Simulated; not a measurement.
**SiNH₄ (quartet): one geometry, many settings at distance Si1–H5 along a hydrogen transfer = 1.972 Å**

What do other methods and options give for SiNH₄ (quartet) at this geometry, and how long do they take?

The runs use an electronic-structure code, Gaussian basis; the settings change from run to run.

11 further runs of the same task are left out: 1 for a mislabelled method, 8 that didn't finish, 2 set aside as unsound or not needed.

## 1. The geometry

The geometry derives from fragments relaxed apart (PBE0/def2-TZVP) and kept rigid, so it is no stationary point. A hydrogen atom is moved between rigid fragments.

6 atoms, charge 0, spin multiplicity 4.

Atoms are counted from 1 here; the program's logs count them from 0.

Bond lengths: Si1–H2 1.485 Å, Si1–H3 1.485 Å, Si1–H4 1.485 Å, H5–N6 1.235 Å. Angles: H2–Si1–H3 109.5°, H2–Si1–H4 109.5°, H3–Si1–H4 109.5°.

## 2. BCCD/cc-pVDZ

Input file in.yaml:

```yaml
crystal:
  periodic: [false, false, false]
  atoms:
    - {symbol: Si, position_ang: [-0.984537, 0.000000, 0.000000]}
    - {symbol: H, position_ang: [-1.479409, 1.399708, 0.000000]}
    - {symbol: H, position_ang: [-1.479408, -0.699854, 1.212183]}
    - {symbol: H, position_ang: [-1.479409, -0.699854, -1.212183]}
    - {symbol: H, position_ang: [0.987463, 0.000000, 0.000000]}
    - {symbol: N, position_ang: [2.222463, 0.000000, 0.000000]}
basis:
  gaussian: {orbitals: cc-pVDZ}
magnetization: {spin_polarized: true, initial_magnetization: 3}
hamiltonian: {xc: {name: PBE}}
correlation: {method: bccd, electrons: outside_noble_gas}
```

Launch:

```bash
> dft run in.yaml --threads 1 --pin off --events-out ev --progress --plain --max-ram 2393MiB
```

What it wrote, cut to the lines that bear on the results:

```text
Functional definition: PBE
  name "PBE"
  cite "Perdew, Burke & Ernzerhof, Phys. Rev. Lett. 77, 3865 (1996) doi:10.1103/PhysRevLett.77.3865"
  parent pbe
[...]
491 factors; integrals over basis functions are off by at most 1.6e-3 eV
[...]
mean field -9420.97947945 eV, -346.2146101005 hartree, gradient 6.1e-6 eV, S^2 3.757957; 0 other end points of the search recorded, 0 dependent functions left out
6 core orbitals not correlated: weight in the atoms' cores, before any rotation towards them, 1.000 or more for the frozen orbitals, at most 0.000 for the correlated occupied ones
reference -9402.79934784 eV, -345.5465025867 hartree; 8, 5 occupied and 38, 41 virtual orbitals, 491 factors
second order -6.05056461 eV of doubles, -0.36061633 eV of singles
cycle   1  -7.17434321 eV  change   -7.6e-1 eV  update   6.3e-2
[...]
cycle  11  -7.46210852 eV  change   -2.5e-6 eV  update   8.1e-6
Total energy: -9410.26145636 eV, -345.8207300169 hartree
```

Wall time 1.7 s (1 thread of INTEL XEON PLATINUM 8581C at 2.30GHz, shared host).

From the report: ⟨S²⟩ of the determinant 3.758 (pure quartet: 3.75); correlation -7.4621 eV; largest double amplitude 0.05.

## 3. CCSD(T)/cc-pVDZ

Changes to in.yaml since step 2:

```diff
@@ -13,2 +13,3 @@
 hamiltonian: {xc: {name: PBE}}
-correlation: {method: bccd, electrons: outside_noble_gas}
+correlation: {method: ccsd_t, electrons: valence}
+output: {forces: true}
```

Launched as before.

What it wrote, cut to the lines that bear on the results:

```text
Functional definition: PBE
  name "PBE"
  cite "Perdew, Burke & Ernzerhof, Phys. Rev. Lett. 77, 3865 (1996) doi:10.1103/PhysRevLett.77.3865"
  parent pbe
[...]
491 factors; integrals over basis functions are off by at most 1.6e-3 eV
[...]
mean field -9420.97947945 eV, -346.2146101005 hartree, gradient 6.1e-6 eV, S^2 3.757957; 0 other end points of the search recorded, 0 dependent functions left out
6 core orbitals not correlated: weight in the atoms' cores, before any rotation towards them, 1.000 or more for the frozen orbitals, at most 0.000 for the correlated occupied ones
reference -9402.79934784 eV, -345.5465025867 hartree; 8, 5 occupied and 38, 41 virtual orbitals, 491 factors
second order -6.05056461 eV of doubles, -0.36061633 eV of singles
cycle   1  -7.15781695 eV  change   -7.5e-1 eV  update   6.2e-2
[...]
cycle  12  -7.45117197 eV  change   -1.3e-6 eV  update   2.3e-6
perturbative correction -0.15737185 eV, -0.0057833089 hartree
[...]
Total energy: -9410.40789166 eV, -345.8261114148 hartree
Atom 0 at    -0.984537     0.000000     0.000000 Å, force     0.102353    -0.000000     0.000000 eV/Å
Atom 1 at    -1.479409     1.399708     0.000000 Å, force     0.033238     0.185826    -0.000000 eV/Å
Atom 2 at    -1.479408    -0.699854     1.212183 Å, force     0.033238    -0.092913     0.160928 eV/Å
Atom 3 at    -1.479409    -0.699854    -1.212183 Å, force     0.033238    -0.092913    -0.160928 eV/Å
Atom 4 at     0.987463     0.000000     0.000000 Å, force     0.770654    -0.000000    -0.000000 eV/Å
Atom 5 at     2.222463     0.000000     0.000000 Å, force    -0.972721     0.000000     0.000000 eV/Å
Dipole moment:    -0.179785    -0.000000     0.000000 e Å
```

It took 5.5 s on 1 thread of INTEL XEON PLATINUM 8581C at 2.30GHz, shared host.

From the report: ⟨S²⟩ of the determinant 3.758 (pure quartet: 3.75); correlation -7.6085 eV; T1 0.021; largest double amplitude 0.05. The orbitals are Kohn-Sham ones, so correlation energy and T1 don't compare with those on Hartree-Fock orbitals.

## 4. CCSD(T)/cc-pVDZ

Changes to in.yaml since step 3:

```diff
@@ -11,5 +11,4 @@
   gaussian: {orbitals: cc-pVDZ}
-magnetization: {spin_polarized: true, initial_magnetization: 3}
-hamiltonian: {xc: {name: PBE}}
-correlation: {method: ccsd_t, electrons: valence}
-output: {forces: true}
+magnetization: {spin_polarized: false, initial_magnetization: 3}
+hamiltonian: {xc: {name: B3LYP}}
+correlation: {method: ccsd_t, electrons: all}
```

Launched as before.

What it wrote, cut to the lines that bear on the results:

```text
Functional definition: B3LYP
  name "B3LYP"
  cite "Stephens, Devlin, Chabalowski & Frisch, J. Phys. Chem. 98, 11623 (1994) doi:10.1021/j100096a001"
  cite "Becke, Phys. Rev. A 38, 3098 (1988) doi:10.1103/PhysRevA.38.3098"
  cite "Lee, Yang & Parr, Phys. Rev. B 37, 785 (1988) doi:10.1103/PhysRevB.37.785"
  cite "Vosko, Wilk & Nusair, Can. J. Phys. 58, 1200 (1980) doi:10.1139/p80-159"
[...]
491 factors; integrals over basis functions are off by at most 1.6e-3 eV
[...]
mean field -9427.74314190 eV, -346.4631701108 hartree, gradient 2.8e-6 eV, S^2 3.750000; 0 other end points of the search recorded, 0 dependent functions left out
[...]
reference -9402.69350954 eV, -345.5426131010 hartree; 14, 11 occupied and 38, 41 virtual orbitals, 491 factors
second order -6.33949791 eV of doubles, -0.46575935 eV of singles
cycle   1  -7.57273722 eV  change   -7.6e-1 eV  update   6.2e-2
[...]
cycle   9  -7.87229745 eV  change   -2.4e-7 eV  update   2.0e-5
perturbative correction -0.16266435 eV, -0.0059778046 hartree
Total energy: -9410.72847134 eV, -345.8378925007 hartree
```

Wall time 3.4 s (1 thread of INTEL XEON PLATINUM 8581C at 2.30GHz, shared host).

From the report: correlation -8.0350 eV; T1 0.017; largest double amplitude 0.05. The orbitals are Kohn-Sham ones, so correlation energy and T1 don't compare with those on Hartree-Fock orbitals.

## 5. CCSDT(Q) on UHF/6-31G

Changes to in.yaml since step 4:

```diff
@@ -10,5 +10,5 @@
 basis:
-  gaussian: {orbitals: cc-pVDZ}
-magnetization: {spin_polarized: false, initial_magnetization: 3}
-hamiltonian: {xc: {name: B3LYP}}
-correlation: {method: ccsd_t, electrons: all}
+  gaussian: {orbitals: 6-31G}
+magnetization: {spin_polarized: true, initial_magnetization: 3}
+correlation: {method: ccsdt_q, electrons: valence}
+output: {forces: true}
```

Same command.

What it wrote, cut to the lines that bear on the results:

```text
Functional definition: HF
  name "HF"
  cite "Fock, Z. Phys. 61, 126 (1930) doi:10.1007/BF01340294"
  parent pbe
[...]
675 factors; integrals over basis functions are off by at most 4.9e-8 eV
[...]
mean field -9401.37393057 eV, -345.4941194682 hartree, gradient 4.8e-6 eV, S^2 3.823878; 0 other end points of the search recorded, 0 dependent functions left out
6 core orbitals not correlated: weight in the atoms' cores, before any rotation towards them, 1.000 or more for the frozen orbitals, at most 0.000 for the correlated occupied ones
reference -9401.37393057 eV, -345.4941194682 hartree; 8, 5 occupied and 16, 19 virtual orbitals, 675 factors
second order -2.84715144 eV of doubles, -0.00000000 eV of singles
cycle   1  -3.44744450 eV  change   -6.0e-1 eV  update   7.0e-2
[...]
cycle  16  -3.89416478 eV  change   -6.4e-7 eV  update   6.3e-7
perturbative correction -0.00404602 eV, -0.0001486886 hartree
[...]
Total energy: -9405.27214137 eV, -345.6373760729 hartree
Atom 0 at    -0.984537     0.000000     0.000000 Å, force     0.296902    -0.000001    -0.000000 eV/Å
Atom 1 at    -1.479409     1.399708     0.000000 Å, force    -0.109212     0.596108     0.000000 eV/Å
Atom 2 at    -1.479408    -0.699854     1.212183 Å, force    -0.109211    -0.298053     0.516242 eV/Å
Atom 3 at    -1.479409    -0.699854    -1.212183 Å, force    -0.109211    -0.298053    -0.516242 eV/Å
Atom 4 at     0.987463     0.000000     0.000000 Å, force     0.537946     0.000000    -0.000000 eV/Å
Atom 5 at     2.222463     0.000000     0.000000 Å, force    -0.507214    -0.000000     0.000000 eV/Å
Dipole moment:    -0.228935    -0.000000     0.000000 e Å
```

Run time: 37 s. Hardware: 1 thread of INTEL XEON PLATINUM 8581C at 2.30GHz, shared host; peak memory 0.69 GiB.

From the report: ⟨S²⟩ of the determinant 3.824 (pure quartet: 3.75); correlation -3.8982 eV; T1 0.018; largest double amplitude 0.05.

## 6. The runs in one table

Where basis and cores are those of an earlier UCCSDT(Q)/cc-pVDZ run (-9410.5387 eV), and the state is the same kind, the miss against it is given.

| level | correlated | functions | energy (eV) | from UCCSDT(Q) (meV) | time |
| --- | --- | --- | --- | --- | --- |
| BCCD/cc-pVDZ (on PBE orbitals) | outside noble gas | 52 | -9410.2615 | 277.3 | 1.7 s |
| CCSD(T)/cc-pVDZ (on PBE orbitals) | valence | 52 | -9410.4079 | 130.8 | 5.5 s |
| CCSD(T)/cc-pVDZ (on B3LYP orbitals) | all | 52 | -9410.7285 |  | 3.4 s |
| CCSDT(Q) on UHF/6-31G | valence | 30 | -9405.2721 |  | 37 s |

## 7. What came out

```
quantity                                  value
    runs                                      4
quickest  BCCD/cc-pVDZ (on PBE orbitals), 1.7 s
 slowest            CCSDT(Q) on UHF/6-31G, 37 s
```

What this shows: Total energies in different bases, with other cores or another treatment of relativity can't be set against each other. CCSDT(Q) on UHF/6-31G took 22 times as long as BCCD/cc-pVDZ (on PBE orbitals); the jobs differ in more than the method. Among the correlated runs with a miss given, it spans +131 to +277 meV. Cores frozen from Kohn-Sham orbitals shift the total energy.

Hardware for the timed runs behind this: one thread of Intel Xeon Platinum 8581C. The machines were shared, and the program was a development build.
